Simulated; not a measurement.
With plane-wave PAW PBEsol, Se in the trigonal Se type structure (P3_121) relaxes to a = 4.037 Å, c = 5.123 Å. Se has 2 nearest neighbours from 2.44 Å (bent).

It is gapped at this level: 0.39 eV (indirect). The valence maximum lies on the L–H line, 79 % of the way from L and the conduction minimum at H (2 equivalent valleys).

The bulk modulus is 22.8 GPa. The relaxed-ion elastic constants in GPa are C11 = 36.0, C12 = 10.2, C13 = 28.4, C14 = 12.2, C33 = 103, C44 = 37.7. The elastic constants imply a Debye temperature near 215 K.

Measured, for comparison: gap (eV) 1.95 [optical gap; temperature not stated; as given in Hadeel Moustafa, Jiban Kangsabanik, Fabian Bertoldo et al., Physical Review Materials (2024), arXiv:2306.05092] against 0.39 (no spin–orbit coupling). The calculation is for a static lattice.

Symmetry was held in the PBEsol relaxation. A crystal of weakly bound chains computed without a dispersion correction: the cell and the soft elastic constants depend strongly on that. Spin–orbit coupling is left out wherever it is not named.

Potentials: the later of the program's two PAW sets.
